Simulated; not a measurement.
# BHO (singlet): one geometry, many settings at distance B1–O2 = 1.198 Å

Aim: run BHO (singlet) at one geometry under a spread of methods and options, and see what each costs and gives.

Program: an electronic-structure code, Gaussian basis. Level of theory: the settings change from run to run. These are calculated values, not measurements.

22 further runs of the same task are left out: 8 for a known fault of the program, 8 that didn't finish, 6 set aside as unsound or not needed.

### 1 The geometry

The geometry derives from a PBE0/def2-TZVP stationary point (not a proven minimum). One bond is set to the value named and the two fragments are kept rigid.

3 atoms, charge 0, spin multiplicity 1.

Atoms are counted from 1 here; the program's logs count them from 0.

Bond lengths: B1–O2 1.198 Å, B1–H3 1.173 Å. Angles: O2–B1–H3 180.0°.

Coordinates:

```
B     0.0000    0.0000    0.0084
O     0.0000    0.0000   -1.1895
H     0.0000    0.0000    1.1811
```

### 2 BCCD(T)/6-31G

The input, in.yaml:

```yaml
crystal:
  periodic: [false, false, false]
  atoms:
    - {symbol: B, position_ang: [0.000000, 0.000000, 0.008418]}
    - {symbol: O, position_ang: [0.000000, 0.000000, -1.189543]}
    - {symbol: H, position_ang: [0.000000, 0.000000, 1.181125]}
basis:
  gaussian: {orbitals: 6-31G}
magnetization: {spin_polarized: false}
hamiltonian: {xc: {name: PBE0}}
correlation: {method: bccd_t, electrons: outside_noble_gas}
```

Launch:

```console
> dft run in.yaml --threads 1 --pin off --events-out ev --progress --plain --max-ram 2393MiB
```

Standard output, shortened:

```text
Functional definition: PBE0
  name "PBE0"
  cite "Adamo & Barone, J. Chem. Phys. 110, 6158 (1999) doi:10.1063/1.478522"
  cite "Perdew, Burke & Ernzerhof, Phys. Rev. Lett. 77, 3865 (1996) doi:10.1103/PhysRevLett.77.3865"
  parent pbe
[...]
233 factors; integrals over basis functions are off by at most 1.9e-4 eV
[...]
mean field -2736.16986343 eV, -100.5523878386 hartree, gradient 1.4e-6 eV, S^2 0.000000; 0 other end points of the search recorded, 0 dependent functions left out
2 core orbitals not correlated: weight in the atoms' cores, before any rotation towards them, 1.000 or more for the frozen orbitals, at most 0.000 for the correlated occupied ones
reference -2724.15054261 eV, -100.1106859455 hartree; 5, 5 occupied and 13, 13 virtual orbitals, 233 factors
second order -5.57428699 eV of doubles, -0.18077625 eV of singles
cycle   1  -4.97276400 eV  change    7.6e-1 eV  update   1.3e-1
[...]
cycle  10  -5.40838715 eV  change    5.7e-6 eV  update   2.3e-6
perturbative correction -0.22902477 eV, -0.0084165050 hartree
Total energy: -2729.78795453 eV, -100.3178570123 hartree
```

Run time: 0.63 s. Hardware: 1 thread of Intel Xeon Platinum 8375C at 2.90GHz, shared host.

From the report: correlation -5.6374 eV; largest double amplitude 0.08.

### 3 MRCISD+Q(4,8)/6-31G

in.yaml, as its differences from that of step 2:

```diff
@@ -8,4 +8,2 @@
   gaussian: {orbitals: 6-31G}
-magnetization: {spin_polarized: false}
-hamiltonian: {xc: {name: PBE0}}
-correlation: {method: bccd_t, electrons: outside_noble_gas}
+correlation: {method: fic_mrcisd_q, electrons: outside_noble_gas, active_space: {window: {electrons: 4, orbitals: 8}}}
```

The command is unchanged.

Standard output, shortened:

```text
Functional definition: HF
  name "HF"
  cite "Fock, Z. Phys. 61, 126 (1930) doi:10.1007/BF01340294"
  parent pbe
[...]
233 factors; integrals over basis functions are off by at most 1.9e-4 eV
[...]
mean field -2724.36037091 eV, -100.1183969931 hartree, gradient 3.0e-6 eV, S^2 0.000000; 0 other end points of the search recorded, 0 dependent functions left out
reference -2724.36037091 eV, -100.1183969931 hartree; 7, 7 occupied and 13, 13 virtual orbitals, 233 factors
state -2726.58316483 eV, -100.2000831631 hartree
contracted CI cycle   1: correlation 0.00000000 eV, 0.0000000000 hartree, residual 1.60e1 eV
contracted CI cycle   2: correlation -2.85437933 eV, -0.1048965055 hartree, residual 3.68e0 eV
contracted CI cycle   3: correlation -3.04980049 eV, -0.1120781008 hartree, residual 1.19e0 eV
contracted CI cycle   4: correlation -3.07195988 eV, -0.1128924433 hartree, residual 4.26e-1 eV
contracted CI cycle   5: correlation -3.07454268 eV, -0.1129873596 hartree, residual 1.40e-1 eV
contracted CI cycle   6: correlation -3.07483809 eV, -0.1129982156 hartree, residual 5.09e-2 eV
contracted CI cycle   7: correlation -3.07488167 eV, -0.1129998171 hartree, residual 1.88e-2 eV
contracted CI cycle   8: correlation -3.07488740 eV, -0.1130000276 hartree, residual 7.68e-3 eV
contracted CI cycle   9: correlation -3.07488839 eV, -0.1130000642 hartree, residual 3.02e-3 eV
contracted CI cycle  10: correlation -3.07488854 eV, -0.1130000696 hartree, residual 1.10e-3 eV
state -2726.58316483 eV, -100.2000831631 hartree; corrected -2729.79705388 eV, -100.3181914071 hartree
Total energy: -2729.79705388 eV, -100.3181914071 hartree
```

Wall time 3.2 s (1 thread of Intel Xeon Platinum 8375C at 2.90GHz, shared host).

From the report: 202 determinants; active occupations 1.95, 1.95, 0.05, 0.05, 0.00, 0.00, 0.00, 0.00.

### 4 MRCISD+Q(relaxed)(6,6)/6-31G*

The input, in.yaml:

```yaml
crystal:
  periodic: [false, false, false]
  atoms:
    - {symbol: B, position_ang: [0.000000, 0.000000, 0.008418]}
    - {symbol: O, position_ang: [0.000000, 0.000000, -1.189543]}
    - {symbol: H, position_ang: [0.000000, 0.000000, 1.181125]}
basis:
  gaussian: {orbitals: "6-31G*"}
correlation: {method: fic_mrcisd_q_relaxed, electrons: outside_noble_gas, active_space: {window: {electrons: 6, orbitals: 6}, states: [{multiplicity: 1, weights: [0.5, 0.5]}], root: 0}}
accuracy: high
scf: {lower_state_search: full}
```

Launched as before.

Standard output, shortened:

```text
Functional definition: HF
  name "HF"
  cite "Fock, Z. Phys. 61, 126 (1930) doi:10.1007/BF01340294"
  parent pbe
[...]
579 factors; integrals over basis functions are off by at most 2.4e-9 eV
[...]
mean field -2725.65053238 eV, -100.1658095525 hartree, gradient 1.8e-8 eV, S^2 0.000000; 0 other end points of the search recorded, 0 dependent functions left out
reference -2725.65053238 eV, -100.1658095525 hartree; 7, 7 occupied and 25, 25 virtual orbitals, 579 factors
state -2728.20549427 eV, -100.2597026702 hartree
state -2719.20012147 eV, -99.9287613241 hartree
contracted CI cycle   1: correlation 0.00000000 eV, 0.0000000000 hartree, residual 2.21e1 eV
contracted CI cycle   2: correlation -4.44925761 eV, -0.1635072013 hartree, residual 4.24e0 eV
contracted CI cycle   3: correlation -4.62246210 eV, -0.1698723489 hartree, residual 1.66e0 eV
[...]
contracted CI cycle  11: correlation -4.94433857 eV, -0.1817010909 hartree, residual 5.76e-3 eV
contracted CI cycle  12: correlation -4.94433910 eV, -0.1817011104 hartree, residual 2.73e-3 eV
contracted CI cycle  13: correlation -4.94433920 eV, -0.1817011141 hartree, residual 1.13e-3 eV
contracted CI cycle  14: correlation -4.94433922 eV, -0.1817011148 hartree, residual 4.70e-4 eV
contracted CI cycle  15: correlation -4.94433922 eV, -0.1817011149 hartree, residual 2.16e-4 eV
contracted CI cycle  16: correlation -4.94433922 eV, -0.1817011149 hartree, residual 1.03e-4 eV
contracted CI cycle  17: correlation -4.94433922 eV, -0.1817011149 hartree, residual 5.16e-5 eV
contracted CI cycle  18: correlation -4.94433922 eV, -0.1817011149 hartree, residual 6.17e-5 eV
contracted CI cycle  19: correlation -4.94433922 eV, -0.1817011149 hartree, residual 3.76e-5 eV
state -2719.20012147 eV, -99.9287613241 hartree; corrected -2724.45429934 eV, -100.1218487992 hartree
Total energy: -2733.12284615 eV, -100.4404120187 hartree
```

Wall time 3.9 s (1 thread of Intel Xeon Platinum 8375C at 2.90GHz, shared host).

From the report: 208 determinants; active occupations (of the averaged states) 1.98, 1.96, 1.47, 0.53, 0.03, 0.02.

### 5 NEVPT4(SD)(4,8)/6-31G

The input, in.yaml:

```yaml
crystal:
  periodic: [false, false, false]
  atoms:
    - {symbol: B, position_ang: [0.000000, 0.000000, 0.008418]}
    - {symbol: O, position_ang: [0.000000, 0.000000, -1.189543]}
    - {symbol: H, position_ang: [0.000000, 0.000000, 1.181125]}
basis:
  gaussian: {orbitals: 6-31G}
correlation: {method: fic_nevpt4_sd, electrons: all, active_space: {window: {electrons: 4, orbitals: 8}}}
```

Same command.

Standard output:

```text
Functional definition: HF
  name "HF"
  cite "Fock, Z. Phys. 61, 126 (1930) doi:10.1007/BF01340294"
  parent pbe
  exchange = exact_x
  correlation = 0
233 factors; integrals over basis functions are off by at most 1.9e-4 eV
mean field evaluation 1: about -2720.7081 eV, gradient 4.0e1 eV
mean field evaluation 2: about -2720.7121 eV, gradient 4.0e1 eV
mean field evaluation 4: about -2724.3390 eV, gradient 1.9e0 eV
mean field evaluation 8: about -2724.3604 eV, gradient 6.0e-5 eV
mean field -2724.36037091 eV, -100.1183969931 hartree, gradient 3.0e-6 eV, S^2 0.000000; 0 other end points of the search recorded, 0 dependent functions left out
reference -2724.36037091 eV, -100.1183969931 hartree; 7, 7 occupied and 13, 13 virtual orbitals, 233 factors
state -2726.58316483 eV, -100.2000831631 hartree
state -2726.58316483 eV, -100.2000831631 hartree; corrected -2729.77626339 eV, -100.3174273707 hartree
Total energy: -2729.77626339 eV, -100.3174273707 hartree
```

Run time: 2.6 s. Hardware: 1 thread of Intel Xeon Platinum 8375C at 2.90GHz, shared host.

From the report: 202 determinants; active occupations 1.95, 1.95, 0.05, 0.05, 0.00, 0.00, 0.00, 0.00.

### 6 MP2 on RHF/6-31G

in.yaml, as its differences from that of step 5:

```diff
@@ -8,2 +8,3 @@
   gaussian: {orbitals: 6-31G}
-correlation: {method: fic_nevpt4_sd, electrons: all, active_space: {window: {electrons: 4, orbitals: 8}}}
+magnetization: {spin_polarized: false}
+correlation: {method: mp2, electrons: outside_noble_gas}
```

Launched as before.

Standard output:

```text
Functional definition: HF
  name "HF"
  cite "Fock, Z. Phys. 61, 126 (1930) doi:10.1007/BF01340294"
  parent pbe
  exchange = exact_x
  correlation = 0
233 factors; integrals over basis functions are off by at most 1.9e-4 eV
mean field evaluation 1: about -2720.7081 eV, gradient 4.0e1 eV
mean field evaluation 2: about -2720.7121 eV, gradient 4.0e1 eV
mean field evaluation 4: about -2724.3390 eV, gradient 1.9e0 eV
mean field evaluation 8: about -2724.3604 eV, gradient 6.0e-5 eV
mean field -2724.36037091 eV, -100.1183969931 hartree, gradient 3.0e-6 eV, S^2 0.000000; 0 other end points of the search recorded, 0 dependent functions left out
2 core orbitals not correlated: weight in the atoms' cores, before any rotation towards them, 1.000 or more for the frozen orbitals, at most 0.000 for the correlated occupied ones
reference -2724.36037091 eV, -100.1183969931 hartree; 5, 5 occupied and 13, 13 virtual orbitals, 233 factors
second order -5.24043421 eV of doubles, -0.00000000 eV of singles
Total energy: -2729.60080511 eV, -100.3109793980 hartree
```

Run time: 0.12 s. Hardware: 1 thread of Intel Xeon Platinum 8375C at 2.90GHz, shared host.

### 7 CASSCF(2,10)/6-31G

in.yaml, as its differences from that of step 6:

```diff
@@ -8,3 +8,3 @@
   gaussian: {orbitals: 6-31G}
-magnetization: {spin_polarized: false}
-correlation: {method: mp2, electrons: outside_noble_gas}
+correlation: {active_space: {window: {electrons: 2, orbitals: 10}}}
+output: {forces: true}
```

Launched as before.

Standard output, shortened:

```text
Functional definition: HF
  name "HF"
  cite "Fock, Z. Phys. 61, 126 (1930) doi:10.1007/BF01340294"
  parent pbe
[...]
233 factors; integrals over basis functions are off by at most 1.9e-4 eV
[...]
mean field -2724.36037091 eV, -100.1183969931 hartree, gradient 3.0e-6 eV, S^2 0.000000; 0 other end points of the search recorded, 0 dependent functions left out
reference -2724.36037091 eV, -100.1183969931 hartree; 7, 7 occupied and 13, 13 virtual orbitals, 233 factors
state -2725.05338808 eV, -100.1438649046 hartree
[...]
Total energy: -2725.05338808 eV, -100.1438649046 hartree
Atom 0 at     0.000000     0.000000     0.008418 Å, force     0.000000     0.000000     1.353300 eV/Å
Atom 1 at     0.000000     0.000000    -1.189543 Å, force    -0.000000    -0.000000    -0.824306 eV/Å
Atom 2 at     0.000000     0.000000     1.181125 Å, force    -0.000000    -0.000000    -0.528993 eV/Å
Dipole moment:    -0.000000    -0.000000     0.626240 e Å
```

Wall time 2.9 s (1 thread of Intel Xeon Platinum 8375C at 2.90GHz, shared host).

From the report: 100 determinants; active occupations 1.96, 0.04, 0.00, 0.00, 0.00, 0.00, 0.00, 0.00, 0.00, 0.00.

### 8 CASSCF(6,7)/6-31G

in.yaml, as its differences from that of step 7:

```diff
@@ -8,3 +8,4 @@
   gaussian: {orbitals: 6-31G}
-correlation: {active_space: {window: {electrons: 2, orbitals: 10}}}
+correlation: {active_space: {window: {electrons: 6, orbitals: 7}, states: [{multiplicity: 1, weights: [1, 1, 1]}], root: 1}}
+accuracy: high
 output: {forces: true}
```

Launched as before.

Standard output, shortened:

```text
Functional definition: HF
  name "HF"
  cite "Fock, Z. Phys. 61, 126 (1930) doi:10.1007/BF01340294"
  parent pbe
[...]
405 factors; integrals over basis functions are off by at most 3.5e-9 eV
[...]
mean field -2724.36048007 eV, -100.1184010048 hartree, gradient 1.8e-8 eV, S^2 0.000000; 0 other end points of the search recorded, 0 dependent functions left out
reference -2724.36048007 eV, -100.1184010048 hartree; 7, 7 occupied and 13, 13 virtual orbitals, 405 factors
state -2727.33996419 eV, -100.2278950264 hartree
state -2718.71470487 eV, -99.9109225929 hartree
state -2718.21857270 eV, -99.8926900722 hartree
[...]
Total energy: -2718.71470487 eV, -99.9109225929 hartree
Atom 0 at     0.000000     0.000000     0.008418 Å, force    -0.000000     0.000000    18.459877 eV/Å
Atom 1 at     0.000000     0.000000    -1.189543 Å, force     0.000000    -0.000000   -17.756267 eV/Å
Atom 2 at     0.000000     0.000000     1.181125 Å, force     0.000000     0.000000    -0.703609 eV/Å
Dipole moment:     0.000000    -0.000000     0.151023 e Å
```

Wall time 4.5 s (1 thread of Intel Xeon Platinum 8375C at 2.90GHz, shared host).

From the report: 1,225 determinants; active occupations (of the averaged states) 1.98, 1.76, 1.50, 0.55, 0.18, 0.02, 0.01.

### 9 CASSCF(2,4)/cc-pVDZ

The input, in.yaml:

```yaml
crystal:
  periodic: [false, false, false]
  atoms:
    - {symbol: B, position_ang: [0.000000, 0.000000, 0.008418]}
    - {symbol: O, position_ang: [0.000000, 0.000000, -1.189543]}
    - {symbol: H, position_ang: [0.000000, 0.000000, 1.181125]}
basis:
  gaussian: {orbitals: cc-pVDZ}
correlation: {active_space: {window: {electrons: 2, orbitals: 4}, states: [{multiplicity: 1, weights: [0.5, 1, 1, 0.5]}, {multiplicity: 3, weights: [1]}]}}
accuracy: high
```

Same command.

Standard output:

```text
Functional definition: HF
  name "HF"
  cite "Fock, Z. Phys. 61, 126 (1930) doi:10.1007/BF01340294"
  parent pbe
  exchange = exact_x
  correlation = 0
612 factors; integrals over basis functions are off by at most 3.3e-9 eV
mean field evaluation 1: about -2722.3890 eV, gradient 4.0e1 eV
mean field evaluation 2: about -2722.3910 eV, gradient 4.0e1 eV
mean field evaluation 4: about -2725.8526 eV, gradient 2.1e0 eV
mean field evaluation 8: about -2725.8762 eV, gradient 1.1e-1 eV
mean field -2725.87630594 eV, -100.1741065781 hartree, gradient 1.7e-8 eV, S^2 0.000000; 0 other end points of the search recorded, 0 dependent functions left out
reference -2725.87630594 eV, -100.1741065781 hartree; 7, 7 occupied and 26, 26 virtual orbitals, 612 factors
state -2725.73087344 eV, -100.1687620323 hartree
state -2718.77699727 eV, -99.9132117965 hartree
state -2716.12641011 eV, -99.8158045150 hartree
state -2714.74755734 eV, -99.7651326102 hartree
state -2719.58446523 eV, -99.9428856966 hartree
Total energy: -2718.68177200 eV, -99.9097123323 hartree
```

It took 1.1 s on 1 thread of Intel Xeon Platinum 8375C at 2.90GHz, shared host.

From the report: 16 determinants; active occupations (of the averaged states) 1.12, 0.38, 0.25, 0.25.

### 10 BCCD(T)/aug-cc-pVDZ

The input, in.yaml:

```yaml
crystal:
  periodic: [false, false, false]
  atoms:
    - {symbol: B, position_ang: [0.000000, 0.000000, 0.008418]}
    - {symbol: O, position_ang: [0.000000, 0.000000, -1.189543]}
    - {symbol: H, position_ang: [0.000000, 0.000000, 1.181125]}
basis:
  gaussian: {orbitals: aug-cc-pVDZ, point_charges: [{charge: 0.50, position_ang: [4.674, -0.803, -0.460]}]}
magnetization: {spin_polarized: false}
hamiltonian: {xc: {name: r2SCAN}}
correlation: {method: bccd_t, electrons: outside_noble_gas}
```

Launched as before.

Standard output, shortened:

```text
Functional definition: r2SCAN
  name "r2SCAN"
  cite "Furness, Kaplan, Ning, Perdew & Sun, J. Phys. Chem. Lett. 11, 8208 (2020) doi:10.1021/acs.jpclett.0c02405"
  cite "Furness, Kaplan, Ning, Perdew & Sun, J. Phys. Chem. Lett. 11, 9248 (2020) doi:10.1021/acs.jpclett.0c03077"
  parent r2scan
[...]
532 factors; integrals over basis functions are off by at most 8.7e-4 eV
[...]
mean field -2739.18789090 eV, -100.6632983023 hartree, gradient 8.8e-7 eV, S^2 0.000000; 0 other end points of the search recorded, 0 dependent functions left out
2 core orbitals not correlated: weight in the atoms' cores, before any rotation towards them, 1.000 or more for the frozen orbitals, at most 0.000 for the correlated occupied ones
reference -2725.69572503 eV, -100.1674703519 hartree; 5, 5 occupied and 48, 48 virtual orbitals, 532 factors
second order -7.97956276 eV of doubles, -0.22229539 eV of singles
cycle   1  -7.60021224 eV  change    5.9e-1 eV  update   1.1e-1
[...]
cycle   9  -8.00944177 eV  change    3.7e-6 eV  update   1.1e-5
perturbative correction -0.31520098 eV, -0.0115834223 hartree
Total energy: -2734.02036777 eV, -100.4733953300 hartree
```

Wall time 2.8 s (1 thread of Intel Xeon Platinum 8375C at 2.90GHz, shared host).

From the report: correlation -8.3246 eV; largest double amplitude 0.04.

### 11 The runs in one table

Where basis and cores are those of an earlier FCI/6-31G run (-2729.8364 eV), and the state is the same kind, the miss against it is given.

```
                                                          level         correlated  functions  energy (eV)  from FCI (meV)    time
                               BCCD(T)/6-31G (on PBE0 orbitals)  outside noble gas         20   -2729.7880            48.5  0.63 s
                                            MRCISD+Q(4,8)/6-31G  outside noble gas         20   -2729.7971            39.4   3.2 s
      MRCISD+Q(relaxed)(6,6)/6-31G* (lowest root of an average)  outside noble gas         32   -2733.1228                   3.9 s
                                          NEVPT4(SD)(4,8)/6-31G                all         20   -2729.7763                   2.6 s
                                               MP2 on RHF/6-31G  outside noble gas         20   -2729.6008           235.6  0.12 s
                                             CASSCF(2,10)/6-31G                            20   -2725.0534          4783.0   2.9 s
               CASSCF(6,7)/6-31G (excited root 1 of an average)                            20   -2718.7147                   4.5 s
                   CASSCF(2,4)/cc-pVDZ (mean of several states)                            33   -2718.6818                   1.1 s
BCCD(T)/aug-cc-pVDZ (beside a point charge, on r2SCAN orbitals)  outside noble gas         55   -2734.0204                   2.8 s
```

### 12 Results

| quantity | value |
| --- | --- |
| runs | 9 |
| quickest | MP2 on RHF/6-31G, 0.12 s |
| slowest | CASSCF(6,7)/6-31G (excited root 1 of an average), 4.5 s |

In words: Total energies in different bases, with other cores or another treatment of relativity can't be set against each other. CASSCF(6,7)/6-31G (excited root 1 of an average) took 37 times as long as MP2 on RHF/6-31G; the jobs differ in more than the method. Among the correlated runs with a miss given, it spans +39 to +236 meV. Hartree-Fock, CASSCF and CASCI lack dynamic correlation by design. Cores frozen from Kohn-Sham orbitals shift the total energy.
